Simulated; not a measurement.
**Cohesive energy of some III–V compounds**

Method: r²SCAN (PAW). References are measured values corrected to a static lattice or taken at low temperature (these still hold zero-point motion).

Values in eV/atom.

| solid | reference | r²SCAN | error (eV/atom) |
|---|---|---|---|
| zinc-blende GaSb | 3.03 | 2.93 | -0.10 |
| cubic BN | 6.76 | 6.81 | +0.05 |
| zinc-blende GaP | 3.61 | 3.64 | +0.03 |
| zinc-blende BP | 5.14 | 5.27 | +0.13 |
| wurtzite AlN | 5.85 | 5.82 | -0.03 |
| zinc-blende GaAs | 3.34 | 3.31 | -0.03 |

Over these 6 solids the mean error is +0.01 eV/atom, the mean absolute error 0.06 eV/atom (median 0.04 eV/atom), and the worst case zinc-blende BP at +0.13 eV/atom; the value is above the reference in 3 of 6 cases.

All these references are brought to a static lattice.

Spin–orbit coupling is left out, also for the solids with elements from indium on (zinc-blende GaSb); its size isn't shown.

Differences are worked out from the printed values.

Free atoms are spin-polarised, in the lowest state found; at levels without +SOC their spin–orbit coupling is left out. Each level is taken at its own relaxed cell. The program's density-functional and Hartree–Fock values are scalar-relativistic unless marked +SOC, with PAW data made under PBE.

Not in this set, of the III–V compounds with a reference value in our tables and a result at some level: 2 for sources at odds (zinc-blende AlAs, zinc-blende InAs); 2 for spin–orbit terms of free atoms that are large (Br, In, Sn, Te, I, elements past barium) (zinc-blende InP, zinc-blende InSb); 1 for no value at r²SCAN (not run, a failed fit, an unstable or unbound cell, or a value held back for tests); 1 for a reference at room or unstated temperature (wurtzite GaN). These can be a level's worst cases. At least 1 more with a reference value is held back for tests. Layered and molecular crystals are counted apart.

References as tabulated in Mejia-Rodriguez and Trickey (2018), arXiv:1807.09216; Paulus et al. (1996), arXiv:cond-mat/9605064. Worked out here from the CRC Handbook's enthalpies at 298 K, with a Debye model for the thermal and zero-point parts: AlN.

The program is a code for electronic structure.
